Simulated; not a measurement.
# C₄H₇N: one species, many methods

How much do the methods differ for C₄H₇N? The plan is to run it at one geometry with functionals of several rungs and with coupled cluster. The yardstick is the atomisation energy at the CCSD(T) limit.

Method: functionals in def2-TZVPP, the program's frozen cores in correlated methods; program: unnamed code, Gaussian basis.

Plan: LDA (SPW92), PBE-D4, revPBE-D4, BLYP-D4, r2SCAN-D4, B97M-V, PBE0-D4, B3LYP-D4, r2SCANh-D4, r2SCAN0-D4, HSE06-D4, BHLYP-D4, CAM-B3LYP-D4, LC-ωPBE, ωB97X-V, ωB97M-V, B2PLYP, PBE-QIDH; CCSD(T)/def2-SVP; CCSD(T)/def2-TZVPP; MP2/def2-QZVPP; extrapolation to the limit; RPA on PBE.

**1. The geometry**

An earlier PBE0-D4 in a triple-zeta def2 set relaxation fixed the geometry.

SMILES `CCCC#N`, 12 atoms, charge 0, spin multiplicity 1.

Atoms are counted from 1 here; the program's logs count them from 0.

Bond lengths: C1–C2 1.517 Å, C1–H6 1.091 Å, C1–H7 1.093 Å, C1–H8 1.093 Å, C2–C3 1.529 Å, C2–H9 1.093 Å, C2–H10 1.093 Å, C3–C4 1.453 Å, C3–H11 1.095 Å, C3–H12 1.095 Å, C4–N5 1.150 Å. Angles: C2–C1–H6 111.0°, C2–C1–H7 111.3°, C2–C1–H8 111.3°, H6–C1–H7 107.7°, H6–C1–H8 107.7°, H7–C1–H8 107.7°, C1–C2–C3 111.6°, C1–C2–H9 110.4°, C1–C2–H10 110.4°, C3–C2–H9 108.9°, C3–C2–H10 108.9°, H9–C2–H10 106.5°, C2–C3–C4 112.7°, C2–C3–H11 110.4°, C2–C3–H12 110.4°, C4–C3–H11 108.2°, C4–C3–H12 108.2°, H11–C3–H12 106.7° and more.

**2. LDA**

This LDA is Slater exchange with PW92 correlation.

Contents of in.yaml:

```yaml
crystal:
  periodic: [false, false, false]
  atoms:
    - {symbol: C, position_ang: [-1.393552, -0.770336, 0.181824]}
    - {symbol: C, position_ang: [0.034925, -0.537005, -0.272881]}
    - {symbol: C, position_ang: [0.558232, 0.822180, 0.192633]}
    - {symbol: C, position_ang: [1.926579, 1.070057, -0.230188]}
    - {symbol: N, position_ang: [3.009142, 1.245256, -0.575086]}
    - {symbol: H, position_ang: [-1.757030, -1.742606, -0.155401]}
    - {symbol: H, position_ang: [-2.067072, -0.007100, -0.217301]}
    - {symbol: H, position_ang: [-1.472243, -0.746053, 1.272090]}
    - {symbol: H, position_ang: [0.690625, -1.321328, 0.114400]}
    - {symbol: H, position_ang: [0.100654, -0.588210, -1.362903]}
    - {symbol: H, position_ang: [-0.072182, 1.627516, -0.197624]}
    - {symbol: H, position_ang: [0.518921, 0.892329, 1.284339]}
basis:
  gaussian: {orbitals: def2-TZVPP}
hamiltonian: {xc: lda}
output: {orbitals: {seedname: orbitals}}
```

Run with:

```bash
> dft run in.yaml --threads 4 --pin off --events-out ev --progress --plain --max-ram 10444MiB
```

The runs that follow: PBE-D4 (GGA); revPBE-D4 (GGA); BLYP-D4 (GGA); r2SCAN-D4 (meta-GGA); B97M-V (meta-GGA); B3LYP-D4 (hybrid); r2SCANh-D4 (hybrid); r2SCAN0-D4 (hybrid); HSE06-D4 (hybrid); BHLYP-D4 (hybrid); CAM-B3LYP-D4 (range-separated); LC-ωPBE (range-separated); ωB97X-V (range-separated); ωB97M-V (range-separated); B2PLYP (double hybrid); PBE-QIDH (double hybrid); CCSD(T) in def2-SVP; CCSD(T) in def2-TZVPP; MP2 in def2-QZVPP; RPA on PBE orbitals.

**Question.** What will the summary of the whole plan be? Wanted: atomisation energy, CCSD(T)/CBS; farthest beyond LDA; mean size of error, GGA; mean size of error, meta-GGA; mean size of error, hybrid; mean size of error, range-separated; mean size of error, double hybrid; gap, smallest and largest; T1 diagnostic.

As calculated:

| quantity | value |
| --- | --- |
| atomisation energy, CCSD(T)/CBS | 1202.6 kcal/mol |
| functionals within 6.0 kcal/mol (0.5 %) | revPBE-D4, BLYP-D4, r2SCAN-D4, B97M-V, B3LYP-D4, r2SCANh-D4, LC-ωPBE, ωB97X-V, ωB97M-V, B2PLYP, PBE-QIDH |
| farthest beyond LDA | PBE-D4 (+34.2 kcal/mol) |
| mean size of error, GGA | 14.9 kcal/mol |
| mean size of error, meta-GGA | 1.9 kcal/mol |
| mean size of error, hybrid | 13.5 kcal/mol |
| mean size of error, range-separated | 4.8 kcal/mol |
| mean size of error, double hybrid | 3.2 kcal/mol |
| gap, smallest and largest | 7.48 eV (BLYP-D4), 14.83 eV (LC-ωPBE) |
| T1 diagnostic | 0.0110 |
| triples share of the correlation energy | 4.2 % |

In words: LDA overbinds by 170.7 kcal/mol (14 %). PBE-D4 misses by +34.2 kcal/mol. Double hybrids carry the basis error of their MP2 part in triple zeta, and no dispersion term here, so their miss is partly the set-up's. The rungs meta-GGA, double hybrid, range-separated miss on average by less than the doubt on the reference (6.0 kcal/mol), so they tie. Misses under about 6.0 kcal/mol are within the doubt on the reference itself, which lacks core-valence correlation, relativity and higher excitations. Hartree-Fock recovers 73 % of the binding; the rest is correlation. CCSD(T) in def2-SVP is off by -47.1 kcal/mol, more than most functionals: a good method in a small basis is no reference. The gap grows from 7.5 to 14.8 eV across the functionals, mostly with the share of exact exchange. Against the measured enthalpy of formation, CCSD(T)/CBS is off by +3.6 kcal/mol and PBE-D4 by -30.6 kcal/mol. Left out at every level are anharmonicity, which would lower the calculated values a little, and the spin-orbit lowering of the C atoms, which would raise them a little; core-valence correlation, missing in the reference, would lower it.

**Sources of the measured values.**

From CRC Handbook of Chemistry and Physics, for the gas of C4H7N at 298.15 K: enthalpy of formation 33.6 kJ/mol.

Time and hardware: 23 of the runs behind this (inputs of 12 atoms) needed 1.2 s to 2.7 min of wall time each (median 4.6 s), on 4 threads of Arm Neoverse V1. Of these: BLYP-D4/def2-TZVPP single point, 2 s; PBE-D4/def2-TZVPP single point, 2.6 s; B3LYP-D4/def2-TZVPP single point, 4.3 s; r2SCANh-D4/def2-TZVPP single point, 4.7 s; wB97M-V/def2-TZVPP single point, 11 s; CCSD(T)/def2-TZVPP single point, 2.7 min. The times give a sense of scale, and aren't a controlled comparison. The hosts were shared, so the times are rough. The program was a development build.
